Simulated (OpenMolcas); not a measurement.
# HF/pcseg-3 (RICD fitting) run of [NH4]+ (ammonium)

Aim: the vertical ionisation energy of [NH4]+ (ammonium) at HF/pcseg-3 (RICD fitting), from 2 runs. 

The results are computed with OpenMolcas 26.06.

1 further run of the same task is left out (set aside as unsound or not needed).

**What is known from experiment.**

The rotational data for the gas-phase ion belong to the deuterated isotopologue $\mathrm{NH_3D^+}$, a prolate symmetric top. Its ground-state constant is $B_0 = 131412.1315 \pm 0.013$ MHz ($1\sigma$), from millimetre-wave action spectroscopy of ions in a 4 K trap, fitted together with earlier ro-vibrational data [2]. The $J_K = 1_0$–$0_0$ frequency, equal to $2B_0 - 4D_J$, is $262817 \pm 6$ MHz ($3\sigma$), derived from infrared laser spectra, in a discharge, of the isotopologue's $\nu_4$ band, which is an N–H stretch and not the bend that carries this label in $\mathrm{NH_4^+}$ [1]. Zero-point motion places $B_0$ slightly below the equilibrium constant.

The vibrational values come from infrared spectra of ions in ices. The $\nu_4$ bend lies near 1450 cm$^{-1}$ in unphotolysed HNCO/NH$_3$ ice warmed to 120 K [4], near 1475 cm$^{-1}$ in photolysed H$_2$O/CO$_2$/NH$_3$/O$_2$ ices at 160 K [4], and near 1490 cm$^{-1}$ in ion-irradiated H$_2$O:NH$_3$:CO ice at 13 K [3]. Differences in matrix, counterion and temperature may explain the spread. A broad feature at 3000 cm$^{-1}$ in the HNCO/NH$_3$ ice is assigned to $\nu_1$, following earlier literature, and blends with overtones and combinations [4]. That stretch is infrared-inactive in the free tetrahedral ion, so the feature is a doubtful measure of its frequency.

Sources

[1] "Improved determination of the 1(0)-0(0) rotational frequency of NH3D+ from the high resolution spectrum of the v4 infrared band" (2013, arXiv:1306.3792)
[2] "Laboratory rotational ground state transitions of NH$_3$D$^+$ and CF$^+$" (2016, arXiv:1607.02369)
[3] "Radiolysis of ammonia-containing ices by energetic, heavy and highly charged ions inside dense astrophysical environments" (2009, arXiv:0910.3595)
[4] "Origin of the 6.85 micron band near young stellar objects: The ammonium ion (NH4+) revisited" (2002, arXiv:astro-ph/0212230)

The runs below aren't set against these values.

## Step 1: The structure to begin with

[NH4]+ has 5 atoms, charge +1, and is taken as a singlet. SMILES: `[NH4+]`. Geometry: relaxed at GFN2-xTB.

Bond lengths: N1–H2 1.030 Å, N1–H3 1.029 Å, N1–H4 1.030 Å, N1–H5 1.030 Å. Angles: H2–N1–H3 109.5°, H2–N1–H4 109.4°, H2–N1–H5 109.5°, H3–N1–H4 109.5°, H3–N1–H5 109.4°, H4–N1–H5 109.5°.

## Step 2: Energy and forces at HF/pcseg-3 (RICD fitting)

Contents of geom.xyz:

```xyz
5

N      0.000080     0.000050    -0.000010
H      0.455870    -0.450720     0.805650
H     -0.977900     0.217540     0.236550
H      0.024080    -0.637350    -0.808220
H      0.497880     0.870480    -0.233970
```

Contents of job.inp:

```
&GATEWAY
 BasLib = $CurrDir
 Coord = geom.xyz
 Basis = pcseg-3
 Group = NoSym
 RICD

&SEWARD

&SCF
 Charge = 1
 PrOrbitals = 0

&ALASKA
```

The basis set pcseg-3 is read from a file made from the Basis Set Exchange's data (not shown).

Command:

```sh
$ export MOLCAS_MEM=1860
$ pymolcas job.inp > job.log
```

Standard output, shortened:

```text
--- Start Module: gateway ---
[...]
--- Stop Module: gateway /rc=_RC_ALL_IS_WELL_ ---
[...]
      Basis functions          192
[...]
--- Start Module: scf ---
[...]
       Convergence after  11 Iterations
[...]
::    Total SCF energy                                -56.5674460684
[...]
      Total spin, S                                     0.0000000000
[...]
      Total electronic charge=   10.000000
      Total            charge=    1.000000
[...]
      Dipole Moment (debye):
      Origin of the operator (angstrom)=    0.0001    0.0000   -0.0000
                   X= -2.9993E-04               Y= -2.4761E-04               Z=  1.3645E-05           Total=  3.8917E-04
      Center of Charge (angstrom)
[...]
--- Stop Module: scf /rc=_RC_ALL_IS_WELL_ ---
[...]
--- Start Module: alaska ---
[...]
 *              Molecular gradients               *
 **************************************************
  Irreducible representation: a
 ------------------------------------------------------------------------------------------
                              X                       Y                       Z
 ------------------------------------------------------------------------------------------
  N1               -5.32741197766438E-05    2.14668042441599E-05    3.14187853772830E-05
  H2                7.86351837651300E-03   -7.87073791258108E-03    1.39362711803681E-02
  H3               -1.68136694985677E-02    3.77331168572148E-03    4.06992588994026E-03
  H4                4.16506692244342E-04   -1.10934627565040E-02   -1.39708567544945E-02
  H5                8.58691854952420E-03    1.51694221790857E-02   -4.06675910139809E-03
 ------------------------------------------------------------------------------------------
--- Stop Module: alaska /rc=_RC_ALL_IS_WELL_ ---
[...]
```

Run time: 32 s. Hardware: 1 thread of Arm Neoverse V1, shared host; peak memory 0.83 GiB.

## Step 3: Doublet [NH4]2+

geom.xyz is that of step 2.

Contents of job.inp:

```
&gateway
baslib = $CurrDir
coord = geom.xyz
basis = pcseg-3
group = NoSym
ricd
&seward
&scf
uhf
charge = 2
spin = 2
prorbitals = 0
&alaska
```

The basis set pcseg-3 is read from a file made from the Basis Set Exchange's data (not shown).

Command:

```sh
$ export MOLCAS_MEM=1860
$ pymolcas job.inp > job.log
```

Standard output, shortened:

```text
--- Start Module: gateway ---
[...]
--- Stop Module: gateway /rc=_RC_ALL_IS_WELL_ ---
[...]
      Basis functions          192
[...]
--- Start Module: scf ---
[...]
       Convergence after  96 Iterations
[...]
::    Total SCF energy                                -55.6378922853
[...]
      Total spin, S                                     0.5030391542
[...]
      Total electronic charge=    9.000000
      Total            charge=    2.000000
[...]
      Dipole Moment (debye):
      Origin of the operator (angstrom)=    0.0001    0.0000   -0.0000
                   X=  1.7747E-02               Y= -4.0843E-01               Z= -5.1090E-01           Total=  6.5433E-01
      Center of Charge (angstrom)
[...]
--- Stop Module: scf /rc=_RC_ALL_IS_WELL_ ---
[...]
--- Start Module: alaska ---
[...]
 *              Molecular gradients               *
 **************************************************
  Irreducible representation: a
 ------------------------------------------------------------------------------------------
                              X                       Y                       Z
 ------------------------------------------------------------------------------------------
  N1                6.30737892310974E-03   -1.43465636912338E-01   -1.79430177540890E-01
  H2               -2.15633474992751E-02    4.48528860820815E-02   -5.42253063436560E-03
  H3                4.20719128366120E-02    1.38824693781064E-02    1.97881755146047E-02
  H4               -4.28649834328830E-03    9.93084576726941E-02    1.24585721495817E-01
  H5               -2.25294459172174E-02   -1.45781762206125E-02    4.04788111647811E-02
 ------------------------------------------------------------------------------------------
--- Stop Module: alaska /rc=_RC_ALL_IS_WELL_ ---
[...]
```

Wall time 2.1 min (1 thread of Arm Neoverse V1, shared host); peak memory 0.83 GiB.

## Step 4: What came out

Level: HF/pcseg-3 (RICD fitting).

| quantity | value |
| --- | --- |
| singlet [NH4]+: total energy | -56.56745 Eh |
| singlet [NH4]+: HOMO energy | -27.09 eV |
| singlet [NH4]+: LUMO energy | -3.88 eV |
| singlet [NH4]+: HOMO–LUMO gap | 23.21 eV |
| singlet [NH4]+: largest force on an atom | 0.920 eV/Å |
| doublet [NH4]2+: total energy | -55.63789 Eh |
| doublet [NH4]2+: HOMO energy (highest over α and β) | -38.39 eV |
| doublet [NH4]2+: LUMO energy (lowest over α and β) | -23.72 eV |
| doublet [NH4]2+: ⟨S²⟩ | 0.756 |
| doublet [NH4]2+: largest force on an atom | 11.818 eV/Å |
| vertical ionisation energy (to the doublet dication) | 25.294 eV |

**Reading.** Removing an electron at fixed nuclei costs 25.29 eV (583 kcal/mol). The largest force (singlet [NH4]+) is 0.92 eV/Å: the shape isn't a stationary point for this species at this level. −ε(HOMO) before ionisation, 27.09 eV, is 1.80 eV above this ionisation energy. Mulliken charges (singlet [NH4]+) run from -0.59 on N1 to +0.40 on H5. Mulliken charges (doublet [NH4]2+) run from -0.28 on N1 to +0.64 on H4; they depend strongly on the basis.
